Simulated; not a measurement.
# B2 (triplet): PBE, r2SCAN, PBE0, B3LYP, CAM-B3LYP, wB97M-V over vertical spin and charge gaps, cc-pVTZ

How well do these functionals follow the top wave-function level for B2 (triplet) over vertical spin and charge gaps?

Computed with an electronic-structure code, Gaussian basis. Level: cc-pVTZ, all electrons in the functionals.

Plan: PBE, r2SCAN, PBE0, B3LYP, CAM-B3LYP, wB97M-V, at charge 0, triplet; charge 0, singlet; charge 0, quintet; charge 1, doublet; charge 1, quartet (not every functional at every point).

17 further runs of the same task are left out: 1 for a known fault of the program, 5 that didn't finish, 11 set aside as unsound or not needed.

## (1) What is computed

The geometry is a PBE0/def2-TZVP stationary point (not a proven minimum).

2 atoms, charge 0, spin multiplicity 3.

Atoms are counted from 1 here; the program's logs count them from 0.

Bond lengths: B1–B2 1.562 Å.

No dispersion term is added; wB97M-V holds VV10 nonlocal correlation. B3LYP takes the VWN-RPA correlation.

The geometry shown and the zero of energy belong to the point charge 0, triplet. The yardstick, UCCSD(T), and other wave-function levels (R restricted, U unrestricted, valence and pair active spaces) come from earlier runs.

## (2) PBE, charge 0, triplet

File in.yaml:

```yaml
crystal:
  periodic: [false, false, false]
  atoms:
    - {symbol: B, position_ang: [0.000000, 0.000000, 0.000000]}
    - {symbol: B, position_ang: [0.000000, 0.000000, 1.561787]}
basis:
  gaussian: {orbitals: cc-pVTZ}
magnetization: {spin_polarized: true, initial_magnetization: 2}
hamiltonian: {xc: {name: PBE}}
output: {orbitals: {seedname: orbitals}}
```

Started as:

```bash
dft run in.yaml --threads 1 --pin off --events-out ev --progress --plain --max-ram 2393MiB
```

Log, cut to the lines that bear on the results:

```text
Functional definition: PBE
  name "PBE"
  cite "Perdew, Burke & Ernzerhof, Phys. Rev. Lett. 77, 3865 (1996) doi:10.1103/PhysRevLett.77.3865"
  parent pbe
[...]
424 factors; their error is unknown
[...]
mean field -1342.78397198 eV, -49.3464007987 hartree, gradient 3.8e-6 eV, S^2 2.542256; 11 other end points of the search recorded, 0 dependent functions left out
reference -1342.78400343 eV, -49.3464019543 hartree; 6, 4 occupied and 54, 56 virtual orbitals, 424 factors
Total energy: -1342.78400343 eV, -49.3464019543 hartree
```

It took 8.5 s on 1 thread of Intel Xeon at 2.50GHz, shared host.

From the report: ⟨S²⟩ of the determinant 2.542 (pure triplet: 2.00). The determinant is far from a pure spin state, so its energy mixes those of several spin states (harmless only where they are near-degenerate, as at dissociation).

## (3) PBE, charge 0, singlet

in.yaml: that of step 2 with these lines changed.

```diff
@@ -7,3 +7,3 @@
   gaussian: {orbitals: cc-pVTZ}
-magnetization: {spin_polarized: true, initial_magnetization: 2}
+magnetization: {spin_polarized: true, initial_magnetization: 0}
 hamiltonian: {xc: {name: PBE}}
```

Same command.

Log, cut to the lines that bear on the results:

```text
Functional definition: PBE
  name "PBE"
  cite "Perdew, Burke & Ernzerhof, Phys. Rev. Lett. 77, 3865 (1996) doi:10.1103/PhysRevLett.77.3865"
  parent pbe
[...]
424 factors; their error is unknown
[...]
mean field -1342.55961620 eV, -49.3381558757 hartree, gradient 1.2e-5 eV, S^2 1.525003; 17 other end points of the search recorded, 0 dependent functions left out
reference -1342.55964634 eV, -49.3381569835 hartree; 5, 5 occupied and 55, 55 virtual orbitals, 424 factors
Total energy: -1342.55964634 eV, -49.3381569835 hartree
```

Run time: 14 s. Hardware: 1 thread of Intel Xeon at 2.50GHz, shared host.

From the report: ⟨S²⟩ of the determinant 1.525 (pure singlet: 0.00). The determinant is far from a pure spin state, so its energy mixes those of several spin states (harmless only where they are near-degenerate, as at dissociation).

From charge 0, triplet: +5.2 kcal/mol.

## (4) PBE, charge 0, quintet

in.yaml: that of step 3 with these lines changed.

```diff
@@ -7,3 +7,3 @@
   gaussian: {orbitals: cc-pVTZ}
-magnetization: {spin_polarized: true, initial_magnetization: 0}
+magnetization: {spin_polarized: true, initial_magnetization: 4}
 hamiltonian: {xc: {name: PBE}}
```

Same command.

Log, cut to the lines that bear on the results:

```text
Functional definition: PBE
  name "PBE"
  cite "Perdew, Burke & Ernzerhof, Phys. Rev. Lett. 77, 3865 (1996) doi:10.1103/PhysRevLett.77.3865"
  parent pbe
[...]
424 factors; their error is unknown
[...]
mean field -1342.75798087 eV, -49.3454456429 hartree, gradient 8.5e-7 eV, S^2 6.000665; 0 other end points of the search recorded, 0 dependent functions left out
reference -1342.75801553 eV, -49.3454469166 hartree; 7, 3 occupied and 53, 57 virtual orbitals, 424 factors
Total energy: -1342.75801553 eV, -49.3454469166 hartree
```

Wall time 1.5 s (1 thread of Intel Xeon at 2.50GHz, shared host).

From the report: ⟨S²⟩ of the determinant 6.001 (pure quintet: 6.00).

From charge 0, triplet: +0.6 kcal/mol.

## (5) PBE, charge 1, doublet

in.yaml: that of step 4 with these lines changed.

```diff
@@ -7,3 +7,4 @@
   gaussian: {orbitals: cc-pVTZ}
-magnetization: {spin_polarized: true, initial_magnetization: 4}
+total_charge: 1
+magnetization: {spin_polarized: true, initial_magnetization: 1}
 hamiltonian: {xc: {name: PBE}}
```

Same command.

Log, cut to the lines that bear on the results:

```text
Functional definition: PBE
  name "PBE"
  cite "Perdew, Burke & Ernzerhof, Phys. Rev. Lett. 77, 3865 (1996) doi:10.1103/PhysRevLett.77.3865"
  parent pbe
[...]
424 factors; their error is unknown
[...]
mean field -1332.90954689 eV, -48.9835223698 hartree, gradient 3.3e-6 eV, S^2 1.424500; 19 other end points of the search recorded, 0 dependent functions left out
reference -1332.90958270 eV, -48.9835236857 hartree; 5, 4 occupied and 55, 56 virtual orbitals, 424 factors
Total energy: -1332.90958270 eV, -48.9835236857 hartree
```

It took 23 s on 1 thread of Intel Xeon at 2.50GHz, shared host.

From the report: ⟨S²⟩ of the determinant 1.425 (pure doublet: 0.75). The determinant is far from a pure spin state, so its energy mixes those of several spin states (harmless only where they are near-degenerate, as at dissociation).

From charge 0, triplet: +227.7 kcal/mol.

## (6) PBE, charge 1, quartet

in.yaml: that of step 5 with these lines changed.

```diff
@@ -8,3 +8,3 @@
 total_charge: 1
-magnetization: {spin_polarized: true, initial_magnetization: 1}
+magnetization: {spin_polarized: true, initial_magnetization: 3}
 hamiltonian: {xc: {name: PBE}}
```

Same command.

Log, cut to the lines that bear on the results:

```text
Functional definition: PBE
  name "PBE"
  cite "Perdew, Burke & Ernzerhof, Phys. Rev. Lett. 77, 3865 (1996) doi:10.1103/PhysRevLett.77.3865"
  parent pbe
[...]
424 factors; their error is unknown
[...]
mean field -1332.85149398 eV, -48.9813889646 hartree, gradient 6.2e-6 eV, S^2 3.766432; 9 other end points of the search recorded, 0 dependent functions left out
reference -1332.85153328 eV, -48.9813904088 hartree; 6, 3 occupied and 54, 57 virtual orbitals, 424 factors
Total energy: -1332.85153328 eV, -48.9813904088 hartree
```

Wall time 8.5 s (1 thread of Intel Xeon at 2.50GHz, shared host).

From the report: ⟨S²⟩ of the determinant 3.766 (pure quartet: 3.75).

From charge 0, triplet: +229.0 kcal/mol.

## (7) r2SCAN, charge 0, triplet

File in.yaml:

```yaml
crystal:
  periodic: [false, false, false]
  atoms:
    - {symbol: B, position_ang: [0.000000, 0.000000, 0.000000]}
    - {symbol: B, position_ang: [0.000000, 0.000000, 1.561787]}
basis:
  gaussian: {orbitals: cc-pVTZ}
magnetization: {spin_polarized: true, initial_magnetization: 2}
hamiltonian: {xc: {name: r2SCAN}}
```

Launched as before.

Log, cut to the lines that bear on the results:

```text
Functional definition: r2SCAN
  name "r2SCAN"
  cite "Furness, Kaplan, Ning, Perdew & Sun, J. Phys. Chem. Lett. 11, 8208 (2020) doi:10.1021/acs.jpclett.0c02405"
  cite "Furness, Kaplan, Ning, Perdew & Sun, J. Phys. Chem. Lett. 11, 9248 (2020) doi:10.1021/acs.jpclett.0c03077"
  parent r2scan
[...]
424 factors; their error is unknown
[...]
mean field -1344.29729512 eV, -49.4020143984 hartree, gradient 2.7e-5 eV, S^2 2.731602; 8 other end points of the search recorded, 0 dependent functions left out
reference -1344.29730633 eV, -49.4020148103 hartree; 6, 4 occupied and 54, 56 virtual orbitals, 424 factors
Total energy: -1344.29730633 eV, -49.4020148103 hartree
```

Run time: 18 s. Hardware: 1 thread of Intel Xeon at 2.50GHz, shared host.

From the report: ⟨S²⟩ of the determinant 2.732 (pure triplet: 2.00). The determinant is far from a pure spin state, so its energy mixes those of several spin states (harmless only where they are near-degenerate, as at dissociation).

## (8) r2SCAN, charge 0, singlet

in.yaml: that of step 7 with these lines changed.

```diff
@@ -7,3 +7,3 @@
   gaussian: {orbitals: cc-pVTZ}
-magnetization: {spin_polarized: true, initial_magnetization: 2}
+magnetization: {spin_polarized: true, initial_magnetization: 0}
 hamiltonian: {xc: {name: r2SCAN}}
```

Launched as before.

Log, cut to the lines that bear on the results:

```text
Functional definition: r2SCAN
  name "r2SCAN"
  cite "Furness, Kaplan, Ning, Perdew & Sun, J. Phys. Chem. Lett. 11, 8208 (2020) doi:10.1021/acs.jpclett.0c02405"
  cite "Furness, Kaplan, Ning, Perdew & Sun, J. Phys. Chem. Lett. 11, 9248 (2020) doi:10.1021/acs.jpclett.0c03077"
  parent r2scan
[...]
424 factors; their error is unknown
[...]
mean field -1344.14615168 eV, -49.3964599793 hartree, gradient 2.1e-5 eV, S^2 1.746324; 12 other end points of the search recorded, 0 dependent functions left out
reference -1344.14616238 eV, -49.3964603726 hartree; 5, 5 occupied and 55, 55 virtual orbitals, 424 factors
Total energy: -1344.14616238 eV, -49.3964603726 hartree
```

It took 20 s on 1 thread of Intel Xeon at 2.50GHz, shared host.

From the report: ⟨S²⟩ of the determinant 1.746 (pure singlet: 0.00). The determinant is far from a pure spin state, so its energy mixes those of several spin states (harmless only where they are near-degenerate, as at dissociation).

From charge 0, triplet: +3.5 kcal/mol.

## (9) r2SCAN, charge 0, quintet

in.yaml: that of step 8 with these lines changed.

```diff
@@ -7,3 +7,3 @@
   gaussian: {orbitals: cc-pVTZ}
-magnetization: {spin_polarized: true, initial_magnetization: 0}
+magnetization: {spin_polarized: true, initial_magnetization: 4}
 hamiltonian: {xc: {name: r2SCAN}}
```

Launched as before.

Log, cut to the lines that bear on the results:

```text
Functional definition: r2SCAN
  name "r2SCAN"
  cite "Furness, Kaplan, Ning, Perdew & Sun, J. Phys. Chem. Lett. 11, 8208 (2020) doi:10.1021/acs.jpclett.0c02405"
  cite "Furness, Kaplan, Ning, Perdew & Sun, J. Phys. Chem. Lett. 11, 9248 (2020) doi:10.1021/acs.jpclett.0c03077"
  parent r2scan
[...]
424 factors; their error is unknown
[...]
mean field -1344.45225619 eV, -49.4077091124 hartree, gradient 1.9e-5 eV, S^2 6.001309; 0 other end points of the search recorded, 0 dependent functions left out
reference -1344.45226754 eV, -49.4077095295 hartree; 7, 3 occupied and 53, 57 virtual orbitals, 424 factors
Total energy: -1344.45226754 eV, -49.4077095295 hartree
```

Run time: 2.8 s. Hardware: 1 thread of Intel Xeon at 2.50GHz, shared host.

From the report: ⟨S²⟩ of the determinant 6.001 (pure quintet: 6.00).

From charge 0, triplet: -3.6 kcal/mol.

## (10) r2SCAN, charge 1, doublet

in.yaml: that of step 9 with these lines changed.

```diff
@@ -7,3 +7,4 @@
   gaussian: {orbitals: cc-pVTZ}
-magnetization: {spin_polarized: true, initial_magnetization: 4}
+total_charge: 1
+magnetization: {spin_polarized: true, initial_magnetization: 1}
 hamiltonian: {xc: {name: r2SCAN}}
```

Launched as before.

Log, cut to the lines that bear on the results:

```text
Functional definition: r2SCAN
  name "r2SCAN"
  cite "Furness, Kaplan, Ning, Perdew & Sun, J. Phys. Chem. Lett. 11, 8208 (2020) doi:10.1021/acs.jpclett.0c02405"
  cite "Furness, Kaplan, Ning, Perdew & Sun, J. Phys. Chem. Lett. 11, 9248 (2020) doi:10.1021/acs.jpclett.0c03077"
  parent r2scan
[...]
424 factors; their error is unknown
[...]
mean field -1334.45217833 eV, -49.0402130296 hartree, gradient 1.8e-5 eV, S^2 1.565090; 17 other end points of the search recorded, 0 dependent functions left out
reference -1334.45219157 eV, -49.0402135159 hartree; 5, 4 occupied and 55, 56 virtual orbitals, 424 factors
Total energy: -1334.45219157 eV, -49.0402135159 hartree
```

Run time: 32 s. Hardware: 1 thread of Intel Xeon at 2.50GHz, shared host.

From the report: ⟨S²⟩ of the determinant 1.565 (pure doublet: 0.75). The determinant is far from a pure spin state, so its energy mixes those of several spin states (harmless only where they are near-degenerate, as at dissociation).

From charge 0, triplet: +227.0 kcal/mol.

## (11) r2SCAN, charge 1, quartet

in.yaml: that of step 10 with these lines changed.

```diff
@@ -8,3 +8,3 @@
 total_charge: 1
-magnetization: {spin_polarized: true, initial_magnetization: 1}
+magnetization: {spin_polarized: true, initial_magnetization: 3}
 hamiltonian: {xc: {name: r2SCAN}}
```

Same command.

Log, cut to the lines that bear on the results:

```text
Functional definition: r2SCAN
  name "r2SCAN"
  cite "Furness, Kaplan, Ning, Perdew & Sun, J. Phys. Chem. Lett. 11, 8208 (2020) doi:10.1021/acs.jpclett.0c02405"
  cite "Furness, Kaplan, Ning, Perdew & Sun, J. Phys. Chem. Lett. 11, 9248 (2020) doi:10.1021/acs.jpclett.0c03077"
  parent r2scan
[...]
424 factors; their error is unknown
[...]
mean field -1334.47345937 eV, -49.0409950933 hartree, gradient 8.2e-6 eV, S^2 3.759668; 11 other end points of the search recorded, 0 dependent functions left out
reference -1334.47347311 eV, -49.0409955983 hartree; 6, 3 occupied and 54, 57 virtual orbitals, 424 factors
Total energy: -1334.47347311 eV, -49.0409955983 hartree
```

Run time: 19 s. Hardware: 1 thread of Intel Xeon at 2.50GHz, shared host.

From the report: ⟨S²⟩ of the determinant 3.760 (pure quartet: 3.75).

From charge 0, triplet: +226.5 kcal/mol.

## (12) PBE0, charge 0, triplet

File in.yaml:

```yaml
crystal:
  periodic: [false, false, false]
  atoms:
    - {symbol: B, position_ang: [0.000000, 0.000000, 0.000000]}
    - {symbol: B, position_ang: [0.000000, 0.000000, 1.561787]}
basis:
  gaussian: {orbitals: cc-pVTZ}
magnetization: {spin_polarized: true, initial_magnetization: 2}
hamiltonian: {xc: {name: PBE0}}
output: {orbitals: {seedname: orbitals}}
```

Launched as before.

Log, cut to the lines that bear on the results:

```text
Functional definition: PBE0
  name "PBE0"
  cite "Adamo & Barone, J. Chem. Phys. 110, 6158 (1999) doi:10.1063/1.478522"
  cite "Perdew, Burke & Ernzerhof, Phys. Rev. Lett. 77, 3865 (1996) doi:10.1103/PhysRevLett.77.3865"
  parent pbe
[...]
424 factors; their error is unknown
[...]
mean field -1343.00736967 eV, -49.3546105122 hartree, gradient 3.1e-5 eV, S^2 2.703622; 6 other end points of the search recorded, 0 dependent functions left out
reference -1343.00739370 eV, -49.3546113955 hartree; 6, 4 occupied and 54, 56 virtual orbitals, 424 factors
Total energy: -1343.00739370 eV, -49.3546113955 hartree
```

Run time: 6 s. Hardware: 1 thread of Intel Xeon at 2.50GHz, shared host.

From the report: ⟨S²⟩ of the determinant 2.704 (pure triplet: 2.00). The determinant is far from a pure spin state, so its energy mixes those of several spin states (harmless only where they are near-degenerate, as at dissociation).

## (13) PBE0, charge 0, singlet

in.yaml: that of step 12 with these lines changed.

```diff
@@ -7,3 +7,3 @@
   gaussian: {orbitals: cc-pVTZ}
-magnetization: {spin_polarized: true, initial_magnetization: 2}
+magnetization: {spin_polarized: true, initial_magnetization: 0}
 hamiltonian: {xc: {name: PBE0}}
```

Launched as before.

Log, cut to the lines that bear on the results:

```text
Functional definition: PBE0
  name "PBE0"
  cite "Adamo & Barone, J. Chem. Phys. 110, 6158 (1999) doi:10.1063/1.478522"
  cite "Perdew, Burke & Ernzerhof, Phys. Rev. Lett. 77, 3865 (1996) doi:10.1103/PhysRevLett.77.3865"
  parent pbe
[...]
424 factors; their error is unknown
[...]
mean field -1342.77225141 eV, -49.3459700757 hartree, gradient 1.6e-5 eV, S^2 1.708127; 12 other end points of the search recorded, 0 dependent functions left out
reference -1342.77227439 eV, -49.3459709200 hartree; 5, 5 occupied and 55, 55 virtual orbitals, 424 factors
Total energy: -1342.77227439 eV, -49.3459709200 hartree
```

It took 11 s on 1 thread of Intel Xeon at 2.50GHz, shared host.

From the report: ⟨S²⟩ of the determinant 1.708 (pure singlet: 0.00). The determinant is far from a pure spin state, so its energy mixes those of several spin states (harmless only where they are near-degenerate, as at dissociation).

From charge 0, triplet: +5.4 kcal/mol.

## (14) PBE0, charge 0, quintet

in.yaml: that of step 13 with these lines changed.

```diff
@@ -7,3 +7,3 @@
   gaussian: {orbitals: cc-pVTZ}
-magnetization: {spin_polarized: true, initial_magnetization: 0}
+magnetization: {spin_polarized: true, initial_magnetization: 4}
 hamiltonian: {xc: {name: PBE0}}
```

The command is unchanged.

Log, cut to the lines that bear on the results:

```text
Functional definition: PBE0
  name "PBE0"
  cite "Adamo & Barone, J. Chem. Phys. 110, 6158 (1999) doi:10.1063/1.478522"
  cite "Perdew, Burke & Ernzerhof, Phys. Rev. Lett. 77, 3865 (1996) doi:10.1103/PhysRevLett.77.3865"
  parent pbe
[...]
424 factors; their error is unknown
[...]
mean field -1343.09192296 eV, -49.3577177884 hartree, gradient 7.9e-7 eV, S^2 6.000604; 0 other end points of the search recorded, 0 dependent functions left out
reference -1343.09194922 eV, -49.3577187534 hartree; 7, 3 occupied and 53, 57 virtual orbitals, 424 factors
Total energy: -1343.09194922 eV, -49.3577187534 hartree
```

Run time: 1.6 s. Hardware: 1 thread of Intel Xeon at 2.50GHz, shared host.

From the report: ⟨S²⟩ of the determinant 6.001 (pure quintet: 6.00).

From charge 0, triplet: -1.9 kcal/mol.

Orbitals, density, ELF and potential are computed afterwards from the orbital file.

Frontier orbitals at PBE0/cc-pVTZ (alpha spin), with the share of their density that lies nearest to each atom:

```tsv
orbital	energy (eV)	lies on
HOMO-1	-7.18	B1, B2 about 50 % each
HOMO	-7.18	B1, B2 about 50 % each
LUMO	-0.71	B1, B2 about 50 % each
```

ELF in a plane through or near 2 of the atoms.

Ten even steps from '0' (0.00) to '9' (0.96):
```
0000000000000000000000000000
0000000000000000000000000000
0000000111111111111110000000
0000012233333333333322100000
0000123344344444434433210000
0001355665556666555665531000
0013677877667887667787763100
0025789987457997547899875200
0136899973124994213799986310
0137899952963883691599987310
0137899952973883791599987310
0136899973014994103799986310
0025788986457997546898875200
0013677877667887667787763100
0001355665556666555665531000
0000123344344444434433210000
0000012233333333333322100000
0000000111111111111110000000
0000000000000000000000000000
0000000000000000000000000000
```
The map spans 6.8 Å across and 5.2 Å up, centred on the molecule. Atoms in the plane (x, y in Å): B1 (-0.8, 0.0), B2 (0.8, 0.0).

On the surface of density 0.002 e/bohr³ the electrostatic potential runs from 0.06 to 0.54 V.

The spin density lies nearest to B1, B2 about 50 % each.

## (15) PBE0, charge 1, doublet

in.yaml: that of step 14 with these lines changed.

```diff
@@ -7,3 +7,4 @@
   gaussian: {orbitals: cc-pVTZ}
-magnetization: {spin_polarized: true, initial_magnetization: 4}
+total_charge: 1
+magnetization: {spin_polarized: true, initial_magnetization: 1}
 hamiltonian: {xc: {name: PBE0}}
```

The command is unchanged.

Log, cut to the lines that bear on the results:

```text
Functional definition: PBE0
  name "PBE0"
  cite "Adamo & Barone, J. Chem. Phys. 110, 6158 (1999) doi:10.1063/1.478522"
  cite "Perdew, Burke & Ernzerhof, Phys. Rev. Lett. 77, 3865 (1996) doi:10.1103/PhysRevLett.77.3865"
  parent pbe
[...]
424 factors; their error is unknown
[...]
mean field -1333.24844282 eV, -48.9959765655 hartree, gradient 1.9e-5 eV, S^2 1.540656; 10 other end points of the search recorded, 0 dependent functions left out
reference -1333.24847015 eV, -48.9959775696 hartree; 5, 4 occupied and 55, 56 virtual orbitals, 424 factors
Total energy: -1333.24847015 eV, -48.9959775696 hartree
```

It took 11 s on 1 thread of Intel Xeon at 2.50GHz, shared host.

From the report: ⟨S²⟩ of the determinant 1.541 (pure doublet: 0.75). The determinant is far from a pure spin state, so its energy mixes those of several spin states (harmless only where they are near-degenerate, as at dissociation).

From charge 0, triplet: +225.0 kcal/mol.

## (16) PBE0, charge 1, quartet

in.yaml: that of step 15 with these lines changed.

```diff
@@ -8,3 +8,3 @@
 total_charge: 1
-magnetization: {spin_polarized: true, initial_magnetization: 1}
+magnetization: {spin_polarized: true, initial_magnetization: 3}
 hamiltonian: {xc: {name: PBE0}}
```

The command is unchanged.

Log, cut to the lines that bear on the results:

```text
Functional definition: PBE0
  name "PBE0"
  cite "Adamo & Barone, J. Chem. Phys. 110, 6158 (1999) doi:10.1063/1.478522"
  cite "Perdew, Burke & Ernzerhof, Phys. Rev. Lett. 77, 3865 (1996) doi:10.1103/PhysRevLett.77.3865"
  parent pbe
[...]
424 factors; their error is unknown
[...]
mean field -1333.18122623 eV, -48.9935064011 hartree, gradient 2.7e-6 eV, S^2 3.751449; 4 other end points of the search recorded, 0 dependent functions left out
reference -1333.18125549 eV, -48.9935074767 hartree; 6, 3 occupied and 54, 57 virtual orbitals, 424 factors
Total energy: -1333.18125549 eV, -48.9935074767 hartree
```

It took 7.5 s on 1 thread of Intel Xeon at 2.50GHz, shared host.

From the report: ⟨S²⟩ of the determinant 3.751 (pure quartet: 3.75).

From charge 0, triplet: +226.6 kcal/mol.

## (17) B3LYP, charge 0, triplet

File in.yaml:

```yaml
crystal:
  periodic: [false, false, false]
  atoms:
    - {symbol: B, position_ang: [0.000000, 0.000000, 0.000000]}
    - {symbol: B, position_ang: [0.000000, 0.000000, 1.561787]}
basis:
  gaussian: {orbitals: cc-pVTZ}
magnetization: {spin_polarized: true, initial_magnetization: 2}
hamiltonian: {xc: {name: B3LYP}}
```

Launched as before.

Log, cut to the lines that bear on the results:

```text
Functional definition: B3LYP
  name "B3LYP"
  cite "Stephens, Devlin, Chabalowski & Frisch, J. Phys. Chem. 98, 11623 (1994) doi:10.1021/j100096a001"
  cite "Becke, Phys. Rev. A 38, 3098 (1988) doi:10.1103/PhysRevA.38.3098"
  cite "Lee, Yang & Parr, Phys. Rev. B 37, 785 (1988) doi:10.1103/PhysRevB.37.785"
  cite "Vosko, Wilk & Nusair, Can. J. Phys. 58, 1200 (1980) doi:10.1139/p80-159"
[...]
424 factors; their error is unknown
[...]
mean field -1345.08390486 eV, -49.4309217730 hartree, gradient 1.6e-5 eV, S^2 2.611475; 6 other end points of the search recorded, 0 dependent functions left out
reference -1345.08408412 eV, -49.4309283607 hartree; 6, 4 occupied and 54, 56 virtual orbitals, 424 factors
Total energy: -1345.08408412 eV, -49.4309283607 hartree
```

It took 7 s on 1 thread of Intel Xeon at 2.50GHz, shared host.

From the report: ⟨S²⟩ of the determinant 2.611 (pure triplet: 2.00). The determinant is far from a pure spin state, so its energy mixes those of several spin states (harmless only where they are near-degenerate, as at dissociation).

(Part 1 of 2 ends here.)
